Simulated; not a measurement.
# C4H6O: a spread of methods and bases

How do the results and run time of C4H6O respond when the settings are drawn wide?

The runs use an electronic-structure code, Gaussian basis; the settings change from run to run.

## Step 1: The geometry

The structure was relaxed beforehand with PBE0-D4 in a triple-zeta def2 set.

SMILES `C=C(C)C=O`, 11 atoms, charge 0, spin multiplicity 1.

Atoms are counted from 1 here; the program's logs count them from 0.

Bond lengths: C1–C2 1.333 Å, C1–H6 1.084 Å, C1–H7 1.086 Å, C2–C3 1.489 Å, C2–C4 1.476 Å, C3–H8 1.093 Å, C3–H9 1.093 Å, C3–H10 1.090 Å, C4–O5 1.204 Å, C4–H11 1.111 Å. Angles: C2–C1–H6 122.2°, C2–C1–H7 120.6°, H6–C1–H7 117.2°, C1–C2–C3 125.4°, C1–C2–C4 117.1°, C3–C2–C4 117.4°, C2–C3–H8 110.4°, C2–C3–H9 110.4°, C2–C3–H10 111.4°, H8–C3–H9 106.2°, H8–C3–H10 109.1°, H9–C3–H10 109.1°, C2–C4–O5 124.2°, C2–C4–H11 114.7°, O5–C4–H11 121.1°.

## Step 2: r2SCANh/aug-cc-pVTZ

Set apart from the defaults: atoms shaken by 0.03 Å.

in.yaml reads:

```yaml
crystal:
  periodic: [false, false, false]
  atoms:
    - {symbol: C, position_ang: [0.550414, 0.334919, 1.311090]}
    - {symbol: C, position_ang: [0.123589, 0.067112, 0.098939]}
    - {symbol: C, position_ang: [-1.281869, -0.154177, -0.305731]}
    - {symbol: C, position_ang: [1.215670, -0.184841, -0.931737]}
    - {symbol: O, position_ang: [0.907343, -0.515820, -2.082786]}
    - {symbol: H, position_ang: [-0.070088, 0.568352, 2.140260]}
    - {symbol: H, position_ang: [1.590057, 0.390011, 1.588528]}
    - {symbol: H, position_ang: [-1.509895, 0.582895, -1.084428]}
    - {symbol: H, position_ang: [-1.477414, -1.131741, -0.667418]}
    - {symbol: H, position_ang: [-2.003174, 0.137824, 0.534658]}
    - {symbol: H, position_ang: [2.173428, -0.143982, -0.562903]}
basis:
  gaussian: {orbitals: aug-cc-pVTZ}
hamiltonian: {xc: {name: r2SCANh}}
```

Run with:

```console
dft run in.yaml --threads 4 --pin off --events-out ev --progress --plain --max-ram 10444MiB
```

The log of the run:

```text
Functional definition: r2SCANh
  name "r2SCANh"
  cite "Bursch, Neugebauer, Ehlert & Grimme, J. Chem. Phys. 156, 134105 (2022) doi:10.1063/5.0086040"
  cite "Furness, Kaplan, Ning, Perdew & Sun, J. Phys. Chem. Lett. 11, 8208 (2020) doi:10.1021/acs.jpclett.0c02405"
  cite "Furness, Kaplan, Ning, Perdew & Sun, J. Phys. Chem. Lett. 11, 9248 (2020) doi:10.1021/acs.jpclett.0c03077"
  parent r2scan
  parameter a = 0.1
  parameter k0 = 0.174
  parameter k1 = 0.065
  parameter a1 = 4.9479
  exchange = (1 - a)*r2scan_x(k0 = k0, k1 = k1, a1 = a1) + a*exact_x
  correlation = r2scan_c
1391 factors; their error is unknown
mean field evaluation 1: about -6279.7468 eV, gradient 6.8e1 eV
mean field evaluation 2: about -6274.8436 eV, gradient 8.2e1 eV
mean field evaluation 4: about -6290.0358 eV, gradient 8.1e0 eV
mean field evaluation 8: about -6290.1712 eV, gradient 3.9e-1 eV
mean field evaluation 16: about -6290.1403 eV, gradient 2.7e-4 eV
mean field -6290.14026819 eV, -231.1583912458 hartree, gradient 1.9e-5 eV, S^2 0.000000; 0 other end points of the search recorded, 0 dependent functions left out
reference -6290.14028807 eV, -231.1583919762 hartree; 19, 19 occupied and 349, 349 virtual orbitals, 1391 factors
Total energy: -6290.14028807 eV, -231.1583919762 hartree
```

It took 8.5 s on 4 threads of Arm Neoverse V1, shared host; peak memory 0.89 GiB.

## Step 3: B97/aug-pcseg-2

Options: charge +1, multiplicity 2.

in.yaml reads:

```yaml
crystal:
  periodic: [false, false, false]
  atoms:
    - {symbol: C, position_ang: [0.546684, 0.352241, 1.329324]}
    - {symbol: C, position_ang: [0.119710, 0.025346, 0.109603]}
    - {symbol: C, position_ang: [-1.306346, -0.112219, -0.297623]}
    - {symbol: C, position_ang: [1.147579, -0.219825, -0.920258]}
    - {symbol: O, position_ang: [0.904007, -0.521639, -2.060339]}
    - {symbol: H, position_ang: [-0.136365, 0.550482, 2.147439]}
    - {symbol: H, position_ang: [1.608789, 0.430229, 1.540073]}
    - {symbol: H, position_ang: [-1.534695, 0.569666, -1.120416]}
    - {symbol: H, position_ang: [-1.499288, -1.119756, -0.674193]}
    - {symbol: H, position_ang: [-1.979775, 0.093222, 0.534361]}
    - {symbol: H, position_ang: [2.195000, -0.104847, -0.567371]}
basis:
  gaussian: {orbitals: aug-pcseg-2}
total_charge: 1
magnetization: {spin_polarized: true, initial_magnetization: 1}
hamiltonian: {xc: {name: B97}}
```

The command is unchanged.

The log of the run:

```text
Functional definition: B97
  name "B97"
  cite "Becke, J. Chem. Phys. 107, 8554 (1997) doi:10.1063/1.475007"
  parameter cx = 0.1943
  parameter cx0 = 0.8094
  parameter cx1 = 0.5073
  parameter cx2 = 0.7481
  parameter css0 = 0.1737
  parameter css1 = 2.3487
  parameter css2 = -2.4868
  parameter cos0 = 0.9454
  parameter cos1 = 0.7471
  parameter cos2 = -4.5961
  exchange = spin_sum(e_x_unif_s*poly(b97_u_x, cx0, cx1, cx2)) + cx*exact_x
  correlation = spin_sum(e_c_pw_same_spin*poly(b97_u_same, css0, css1, css2))
      + integral(e_c_pw_opposite_spin*poly(b97_u_opposite, cos0, cos1, cos2))
1373 factors; their error is unknown
mean field evaluation 1: about -6269.0304 eV, gradient 5.5e1 eV
mean field evaluation 2: about -6250.0906 eV, gradient 7.4e1 eV
mean field evaluation 4: about -6282.3262 eV, gradient 1.0e1 eV
mean field evaluation 8: about -6282.8009 eV, gradient 2.8e-1 eV
mean field evaluation 16: about -6282.7664 eV, gradient 3.0e-3 eV
mean field evaluation 32: about -6282.7664 eV, gradient 4.0e-5 eV
mean field -6282.76635723 eV, -230.8874050163 hartree, gradient 8.2e-6 eV, S^2 0.758972; 3 other end points of the search recorded, 0 dependent functions left out
reference -6282.76638768 eV, -230.8874061352 hartree; 19, 18 occupied and 349, 350 virtual orbitals, 1373 factors
Total energy: -6282.76638768 eV, -230.8874061352 hartree
```

Wall time 61 s (4 threads of Arm Neoverse V1, shared host); peak memory 1.9 GiB.

⟨S²⟩ 0.759.

## Step 4: PBE-QIDH/6-31++G**

Options: charge -1, multiplicity 2.

Changes to in.yaml since step 3:

```diff
@@ -15,5 +15,5 @@
 basis:
-  gaussian: {orbitals: aug-pcseg-2}
-total_charge: 1
+  gaussian: {orbitals: "6-31++G**"}
+total_charge: -1
 magnetization: {spin_polarized: true, initial_magnetization: 1}
-hamiltonian: {xc: {name: B97}}
+hamiltonian: {xc: {name: PBE-QIDH}}
```

Same command.

The log of the run:

```text
Functional definition: PBE-QIDH
  name "PBE-QIDH"
  cite "Brémond, Sancho-García, Pérez-Jiménez & Adamo, J. Chem. Phys. 141, 031101 (2014) doi:10.1063/1.4890314"
  cite "Perdew, Burke & Ernzerhof, Phys. Rev. Lett. 77, 3865 (1996) doi:10.1103/PhysRevLett.77.3865"
  parameter a = 3^(-1/3)
  parameter c = 1/3
  exchange = (1 - a)*pbe_x + a*exact_x
  correlation = (1 - c)*pbe_c + c*(mp2_os + mp2_ss)
1184 factors; integrals over basis functions are off by at most 1.1e-3 eV
mean field evaluation 1: about -6270.9941 eV, gradient 2.6e1 eV
mean field evaluation 2: about -6271.0748 eV, gradient 2.6e1 eV
mean field evaluation 4: about -6274.4818 eV, gradient 2.7e0 eV
mean field evaluation 8: about -6274.5376 eV, gradient 3.0e-1 eV
mean field evaluation 16: about -6274.5413 eV, gradient 4.0e-3 eV
mean field evaluation 32: about -6274.3756 eV, gradient 5.6e-1 eV
mean field -6274.54125879 eV, -230.5851382236 hartree, gradient 4.0e-6 eV, S^2 0.781284; 3 other end points of the search recorded, 0 dependent functions left out
5 core orbitals not correlated: weight in the atoms' cores, before any rotation towards them, 1.000 or more for the frozen orbitals, at most 0.000 for the correlated occupied ones
reference -6274.54128041 eV, -230.5851390183 hartree; 15, 14 occupied and 111, 112 virtual orbitals, 1184 factors
second order -22.85178477 eV of doubles, -0.00000000 eV of singles
Total energy: -6282.15854200 eV, -230.8650682185 hartree
```

It took 14 s on 4 threads of Arm Neoverse V1, shared host; peak memory 0.39 GiB.

⟨S²⟩ 0.781.

## Step 5: PBE-QIDH/ANO-RCC-VTZP

Options: high accuracy, the search for lower states set to full.

Changes to in.yaml since step 4:

```diff
@@ -15,5 +15,6 @@
 basis:
-  gaussian: {orbitals: "6-31++G**"}
-total_charge: -1
-magnetization: {spin_polarized: true, initial_magnetization: 1}
+  gaussian: {orbitals: ANO-RCC-VTZP}
 hamiltonian: {xc: {name: PBE-QIDH}}
+accuracy: high
+scf: {lower_state_search: full}
+output: {forces: true}
```

Launched as before.

The log of the run:

```text
Functional definition: PBE-QIDH
  name "PBE-QIDH"
  cite "Brémond, Sancho-García, Pérez-Jiménez & Adamo, J. Chem. Phys. 141, 031101 (2014) doi:10.1063/1.4890314"
  cite "Perdew, Burke & Ernzerhof, Phys. Rev. Lett. 77, 3865 (1996) doi:10.1103/PhysRevLett.77.3865"
  parameter a = 3^(-1/3)
  parameter c = 1/3
  exchange = (1 - a)*pbe_x + a*exact_x
  correlation = (1 - c)*pbe_c + c*(mp2_os + mp2_ss)
4525 factors; integrals over basis functions are off by at most 3.2e-9 eV
mean field evaluation 1: about -6275.4019 eV, gradient 4.6e1 eV
mean field evaluation 2: about -6276.0315 eV, gradient 4.5e1 eV
mean field evaluation 4: about -6280.2306 eV, gradient 7.7e0 eV
mean field evaluation 8: about -6280.3654 eV, gradient 5.4e-1 eV
mean field evaluation 16: about -6280.3662 eV, gradient 4.8e-4 eV
mean field -6280.36624908 eV, -230.7992026684 hartree, gradient 4.2e-8 eV, S^2 0.000000; 0 other end points of the search recorded, 0 dependent functions left out
5 core orbitals not correlated: weight in the atoms' cores, before any rotation towards them, 1.000 or more for the frozen orbitals, at most 0.000 for the correlated occupied ones
reference -6280.36625108 eV, -230.7992027421 hartree; 14, 14 occupied and 215, 215 virtual orbitals, 4525 factors
second order -27.29004383 eV of doubles, -0.00000000 eV of singles
the calculation of the forces begins
Total energy: -6289.46293236 eV, -231.1334996131 hartree
Relativity: scalar
Atom 0 at     0.546684     0.352241     1.329324 Å, force     0.025733     0.012164     0.042383 eV/Å
Atom 1 at     0.119710     0.025346     0.109603 Å, force     0.012688     0.006819     0.025916 eV/Å
Atom 2 at    -1.306346    -0.112219    -0.297623 Å, force    -0.104049    -0.022229    -0.078050 eV/Å
Atom 3 at     1.147579    -0.219825    -0.920258 Å, force     0.139864     0.025420     0.088328 eV/Å
Atom 4 at     0.904007    -0.521639    -2.060339 Å, force     0.006417     0.030959     0.118708 eV/Å
Atom 5 at    -0.136365     0.550482     2.147439 Å, force     0.110190    -0.040031    -0.160342 eV/Å
Atom 6 at     1.608789     0.430229     1.540073 Å, force    -0.185530    -0.018155    -0.056311 eV/Å
Atom 7 at    -1.534695     0.569666    -1.120416 Å, force     0.052725    -0.108618     0.155683 eV/Å
Atom 8 at    -1.499288    -1.119756    -0.674193 Å, force     0.047734     0.173379     0.080621 eV/Å
Atom 9 at    -1.979775     0.093222     0.534361 Å, force     0.125286    -0.032263    -0.131770 eV/Å
Atom 10 at     2.195000    -0.104847    -0.567371 Å, force    -0.231060    -0.027445    -0.085166 eV/Å
Dipole moment:    -0.072941     0.153890     0.598246 e Å
```

It took 3.5 min on 4 threads of Arm Neoverse V1, shared host; peak memory 2.1 GiB.

Largest force 0.248 eV/Å, dipole 2.99 D.

## Step 6: revPBE/ANO-RCC-VTZP

Options: multiplicity 3, coordinates scaled by 0.92, D4 dispersion.

in.yaml reads:

```yaml
crystal:
  periodic: [false, false, false]
  atoms:
    - {symbol: C, position_ang: [0.502949, 0.324062, 1.222978]}
    - {symbol: C, position_ang: [0.110133, 0.023319, 0.100835]}
    - {symbol: C, position_ang: [-1.201838, -0.103242, -0.273813]}
    - {symbol: C, position_ang: [1.055772, -0.202239, -0.846637]}
    - {symbol: O, position_ang: [0.831686, -0.479908, -1.895512]}
    - {symbol: H, position_ang: [-0.125455, 0.506443, 1.975644]}
    - {symbol: H, position_ang: [1.480086, 0.395811, 1.416868]}
    - {symbol: H, position_ang: [-1.411920, 0.524093, -1.030783]}
    - {symbol: H, position_ang: [-1.379345, -1.030175, -0.620257]}
    - {symbol: H, position_ang: [-1.821393, 0.085764, 0.491612]}
    - {symbol: H, position_ang: [2.019400, -0.096459, -0.521981]}
basis:
  gaussian: {orbitals: ANO-RCC-VTZP}
magnetization: {spin_polarized: true, initial_magnetization: 2}
hamiltonian: {xc: {name: revPBE}, dispersion: d4}
output: {forces: true}
```

The command is unchanged.

The log of the run:

```text
Functional definition: revPBE
  name "revPBE"
  cite "Zhang & Yang, Phys. Rev. Lett. 80, 890 (1998) doi:10.1103/PhysRevLett.80.890"
  cite "Perdew, Burke & Ernzerhof, Phys. Rev. Lett. 77, 3865 (1996) doi:10.1103/PhysRevLett.77.3865"
  parameter kappa = 1.245
  parameter beta = 0.06672455060314922
  exchange = pbe_x(kappa = kappa, mu = beta*pi^2/3)
  correlation = pbe_c(beta = beta)
1402 factors; their error is unknown
mean field evaluation 1: about -6270.6045 eV, gradient 6.4e1 eV
mean field evaluation 2: about -6179.6240 eV, gradient 1.3e2 eV
mean field evaluation 4: about -6282.1059 eV, gradient 3.8e1 eV
mean field evaluation 8: about -6289.5547 eV, gradient 1.3e0 eV
mean field evaluation 16: about -6289.5108 eV, gradient 1.6e-3 eV
mean field evaluation 32: about -6289.3554 eV, gradient 1.5e0 eV
mean field -6289.51076701 eV, -231.1352575041 hartree, gradient 1.5e-5 eV, S^2 2.006816; 4 other end points of the search recorded, 0 dependent functions left out
the calculation of the forces begins
reference -6289.51085672 eV, -231.1352608008 hartree; 20, 18 occupied and 214, 216 virtual orbitals, 1402 factors
Total energy: -6290.26427904 eV, -231.1629485604 hartree
Relativity: scalar
Atom 0 at     0.502949     0.324062     1.222978 Å, force     2.189311     1.852233     6.938166 eV/Å
Atom 1 at     0.110133     0.023319     0.100835 Å, force    -0.660521    -1.149838    -4.366651 eV/Å
Atom 2 at    -1.201838    -0.103242    -0.273813 Å, force    -1.321439    -0.189529    -0.611866 eV/Å
Atom 3 at     1.055772    -0.202239    -0.846637 Å, force     2.539214     2.906554    10.951547 eV/Å
Atom 4 at     0.831686    -0.479908    -1.895512 Å, force    -2.892666    -4.460348   -16.902524 eV/Å
Atom 5 at    -0.125455     0.506443     1.975644 Å, force    -2.555698     0.758048     3.119417 eV/Å
Atom 6 at     1.480086     0.395811     1.416868 Å, force     3.823806     0.381680     1.147877 eV/Å
Atom 7 at    -1.411920     0.524093    -1.030783 Å, force    -1.084559     2.487929    -2.992576 eV/Å
Atom 8 at    -1.379345    -1.030175    -0.620257 Å, force    -0.953879    -3.680591    -1.363421 eV/Å
Atom 9 at    -1.821393     0.085764     0.491612 Å, force    -2.486180     0.738753     2.998219 eV/Å
Atom 10 at     2.019400    -0.096459    -0.521981 Å, force     3.402611     0.355109     1.081813 eV/Å
Dipole moment:     0.034577     0.009124     0.032370 e Å
```

Run time: 12 s. Hardware: 4 threads of Arm Neoverse V1, shared host; peak memory 0.55 GiB.

Largest force 17.719 eV/Å, dipole 0.23 D, ⟨S²⟩ 2.007.

## Step 7: wB97/def2-mTZVPP

Options: the search for lower states set to off.

in.yaml reads:

```yaml
crystal:
  periodic: [false, false, false]
  atoms:
    - {symbol: C, position_ang: [0.546684, 0.352241, 1.329324]}
    - {symbol: C, position_ang: [0.119710, 0.025346, 0.109603]}
    - {symbol: C, position_ang: [-1.306346, -0.112219, -0.297623]}
    - {symbol: C, position_ang: [1.147579, -0.219825, -0.920258]}
    - {symbol: O, position_ang: [0.904007, -0.521639, -2.060339]}
    - {symbol: H, position_ang: [-0.136365, 0.550482, 2.147439]}
    - {symbol: H, position_ang: [1.608789, 0.430229, 1.540073]}
    - {symbol: H, position_ang: [-1.534695, 0.569666, -1.120416]}
    - {symbol: H, position_ang: [-1.499288, -1.119756, -0.674193]}
    - {symbol: H, position_ang: [-1.979775, 0.093222, 0.534361]}
    - {symbol: H, position_ang: [2.195000, -0.104847, -0.567371]}
basis:
  gaussian: {orbitals: def2-mTZVPP}
hamiltonian: {xc: {name: wB97}}
scf: {lower_state_search: off}
output: {forces: true}
```

Same command.

The log of the run:

```text
Functional definition: wB97
  name "wB97"
  cite "Chai & Head-Gordon, J. Chem. Phys. 128, 084106 (2008) doi:10.1063/1.2834918"
  cite "Becke, J. Chem. Phys. 107, 8554 (1997) doi:10.1063/1.475007"
  parameter omega = 0.4/bohr
  parameter cx1 = 1.13116
  parameter cx2 = -2.74915
  parameter cx3 = 12.0900
  parameter cx4 = -5.71642
  parameter css1 = -2.55352
  parameter css2 = 11.8926
  parameter css3 = -26.9452
  parameter css4 = 17.0927
  parameter cos1 = 3.99051
  parameter cos2 = -17.0066
  parameter cos3 = 1.07292
  parameter cos4 = 8.88211
  # The coefficients of nought are those of the uniform gas.
  exchange = spin_sum(e_x_unif_sr(omega)*poly(b97_u_x, 1, cx1, cx2, cx3, cx4)) + exact_x_lr(omega)
  correlation = spin_sum(e_c_pw_same_spin*poly(b97_u_same, 1, css1, css2, css3, css4))
      + integral(e_c_pw_opposite_spin*poly(b97_u_opposite, 1, cos1, cos2, cos3, cos4))
these checks for a lower state are left out or cut short: stability, starts, cluster_reference, orbital_swaps, neighbouring_geometries, increment
1235 factors; their error is unknown
397 factors; integrals over basis functions are off by at most 2.5e-5 eV
mean field evaluation 1: about -6288.5573 eV, gradient 4.8e1 eV
mean field evaluation 2: about -6288.4275 eV, gradient 5.4e1 eV
mean field evaluation 4: about -6293.0515 eV, gradient 2.2e0 eV
mean field evaluation 8: about -6293.0700 eV, gradient 8.0e-2 eV
mean field evaluation 16: about -6293.0409 eV, gradient 7.7e-5 eV
mean field -6293.04091275 eV, -231.2649879673 hartree, gradient 4.7e-6 eV, S^2 0.000000; 0 other end points of the search recorded, 0 dependent functions left out
the calculation of the forces begins
reference -6293.04090434 eV, -231.2649876582 hartree; 19, 19 occupied and 111, 111 virtual orbitals, 1235 factors
Total energy: -6293.04090434 eV, -231.2649876582 hartree
Atom 0 at     0.546684     0.352241     1.329324 Å, force    -0.040041    -0.039962    -0.152102 eV/Å
Atom 1 at     0.119710     0.025346     0.109603 Å, force    -0.007942     0.114672     0.442201 eV/Å
Atom 2 at    -1.306346    -0.112219    -0.297623 Å, force    -0.221276    -0.041567    -0.141677 eV/Å
Atom 3 at     1.147579    -0.219825    -0.920258 Å, force     0.342452     0.026153     0.074008 eV/Å
Atom 4 at     0.904007    -0.521639    -2.060339 Å, force    -0.074577    -0.082196    -0.309503 eV/Å
Atom 5 at    -0.136365     0.550482     2.147439 Å, force    -0.060818     0.013039     0.057725 eV/Å
Atom 6 at     1.608789     0.430229     1.540073 Å, force     0.077917     0.012047     0.037679 eV/Å
Atom 7 at    -1.534695     0.569666    -1.120416 Å, force    -0.004520     0.039621    -0.019196 eV/Å
Atom 8 at    -1.499288    -1.119756    -0.674193 Å, force    -0.001699    -0.043835     0.002357 eV/Å
Atom 9 at    -1.979775     0.093222     0.534361 Å, force    -0.036971     0.014771     0.059123 eV/Å
Atom 10 at     2.195000    -0.104847    -0.567371 Å, force     0.027476    -0.012743    -0.050613 eV/Å
Dipole moment:    -0.050098     0.150792     0.584450 e Å
Checks for a lower state left out: stability, starts, cluster_reference, orbital_swaps, neighbouring_geometries, increment
```

Run time: 2.1 s. Hardware: 4 threads of Arm Neoverse V1, shared host.

Largest force 0.457 eV/Å, dipole 2.91 D.

## Step 8: revPBE0/cc-pVDZ

This run has a grid of angular degree 23.

Changes to in.yaml since step 7:

```diff
@@ -15,5 +15,4 @@
 basis:
-  gaussian: {orbitals: def2-mTZVPP}
-hamiltonian: {xc: {name: wB97}}
-scf: {lower_state_search: off}
+  gaussian: {orbitals: cc-pVDZ, final_grid: {core_spheres: 8, valence_spheres: 7, degree: 23}}
+hamiltonian: {xc: {name: revPBE0}}
 output: {forces: true}
```

Launched as before.

The log of the run:

```text
Functional definition: revPBE0
  name "revPBE0"
  cite "Zhang & Yang, Phys. Rev. Lett. 80, 890 (1998) doi:10.1103/PhysRevLett.80.890"
  cite "Adamo & Barone, J. Chem. Phys. 110, 6158 (1999) doi:10.1063/1.478522"
  cite "Perdew, Burke & Ernzerhof, Phys. Rev. Lett. 77, 3865 (1996) doi:10.1103/PhysRevLett.77.3865"
  parameter a = 0.25
  parameter kappa = 1.245
  parameter beta = 0.06672455060314922
  exchange = (1 - a)*pbe_x(kappa = kappa, mu = beta*pi^2/3) + a*exact_x
  correlation = pbe_c(beta = beta)
911 factors; integrals over basis functions are off by at most 9.9e-4 eV
mean field evaluation 1: about -6283.8934 eV, gradient 4.9e1 eV
mean field evaluation 2: about -6281.4044 eV, gradient 6.2e1 eV
mean field evaluation 4: about -6289.4399 eV, gradient 2.4e0 eV
mean field evaluation 8: about -6289.7425 eV, gradient 2.3e-1 eV
mean field evaluation 16: about -6289.7426 eV, gradient 9.8e-5 eV
mean field -6289.74261386 eV, -231.1437777187 hartree, gradient 2.6e-5 eV, S^2 0.000000; 0 other end points of the search recorded, 0 dependent functions left out
the calculation of the forces begins
reference -6289.74265139 eV, -231.1437790977 hartree; 19, 19 occupied and 81, 81 virtual orbitals, 911 factors
Total energy: -6289.74265139 eV, -231.1437790977 hartree
Atom 0 at     0.546684     0.352241     1.329324 Å, force     0.082122     0.090601     0.339070 eV/Å
Atom 1 at     0.119710     0.025346     0.109603 Å, force    -0.091478    -0.064821    -0.240198 eV/Å
Atom 2 at    -1.306346    -0.112219    -0.297623 Å, force     0.044990     0.004304     0.007696 eV/Å
Atom 3 at     1.147579    -0.219825    -0.920258 Å, force     0.098928     0.060879     0.228887 eV/Å
Atom 4 at     0.904007    -0.521639    -2.060339 Å, force    -0.157655    -0.178216    -0.672322 eV/Å
Atom 5 at    -0.136365     0.550482     2.147439 Å, force    -0.190843     0.060147     0.249389 eV/Å
Atom 6 at     1.608789     0.430229     1.540073 Å, force     0.297569     0.026873     0.076322 eV/Å
Atom 7 at    -1.534695     0.569666    -1.120416 Å, force    -0.081676     0.181123    -0.217792 eV/Å
Atom 8 at    -1.499288    -1.119756    -0.674193 Å, force    -0.071738    -0.268367    -0.099505 eV/Å
Atom 9 at    -1.979775     0.093222     0.534361 Å, force    -0.205682     0.049242     0.204307 eV/Å
Atom 10 at     2.195000    -0.104847    -0.567371 Å, force     0.275462     0.038236     0.124146 eV/Å
Dipole moment:    -0.076065     0.135553     0.528138 e Å
```

It took 0.8 s on 4 threads of Arm Neoverse V1, shared host.

Largest force 0.713 eV/Å, dipole 2.64 D.

(Continued in part 2 of 2.)
